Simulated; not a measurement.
In PBE+D3(BJ) in a plane-wave PAW code, TlCl in the CsCl type structure (Pm-3m) relaxes to a = 3.917 Å. Against the elements it lies at -1.02 eV/atom, with no fitted shifts.

The Kohn–Sham gap is 2.23 eV (direct). The valence maximum lies at X and the conduction minimum at X (3 equivalent valleys). The screened hybrid HSE06 puts the gap at 3.02 eV. Gap from PBE+D3(BJ) with spin–orbit coupling: 1.84 eV. Electrons at the band edge weigh 0.19, 0.32, 0.32 mₑ (principal values). The hole mass is 0.32, 0.65, 0.65 mₑ (principal values).

Perturbation theory gives ε∞ = 4.98. Letting the ions move raises it to ε0 = 1900. Born charges are Tl +1.97, Cl -1.97 e. The phonon dispersion is unstable, down to 18i cm⁻¹. Bader charges are Tl +0.72, Cl -0.72 e.

Measured, for comparison: ε∞ 4.76 [room temperature; 300 K; as given in arXiv:1907.03971] against 4.98; ε0 32.6 [room temperature; 300 K; as given in arXiv:1907.03971] against 1900; ΔH_f (eV/atom) -1.06 [room temperature; 298 K; as given in Amanda Wang, Ryan Kingsbury, Matthew McDermott et al., Scientific Reports (2021), doi:10.1038/s41598-021-94550-5] against -1.02. The calculation is for a static lattice.

The cell was relaxed with PBE+D3(BJ) under the symmetry of its start; phonons show weakly imaginary modes. The references are the lowest solids computed at this level, not always the standard phases (solids in place of the gases). Scalar-relativistic: spin–orbit coupling is off unless named, which matters more the heavier the elements.

Potentials: the later of the program's two PAW sets.
